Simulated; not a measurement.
AlCo (CsCl type): measured values beside static-lattice DFT from the program (plane waves, PAW), each functional on its own relaxed cell.

Basis and source of the measured values:
- a, V, B₀: room temperature; as given in arXiv:1910.09660
- ΔH_f: room temperature; 298 K; as given in Amanda Wang, Ryan Kingsbury, Matthew McDermott et al., Scientific Reports (2021), doi:10.1038/s41598-021-94550-5

```csv
quantity,measured,PBEsol
a (Å),2.861,…
V (Å³/atom),11.71,…
B₀ (GPa),162,…
ΔH_f (eV/atom),-0.54,…
```

Q: Fill in the missing entries.

A: 
- a (Å), PBEsol: 2.823
- V (Å³/atom), PBEsol: 11.25
- B₀ (GPa), PBEsol: 194
- ΔH_f (eV/atom), PBEsol: -0.62

Where the basis is not the static lattice, differences also hold thermal and zero-point effects, which the calculations leave out.

Began spin-polarised and lost the moments: AlCo, CsCl type. The cell was relaxed under the symmetry of its start.

Potentials: the later of the program's two PAW sets.

The program is a plane-wave DFT code.

Formation energies count from the lowest solids of the elements computed at the same level, not from gases.
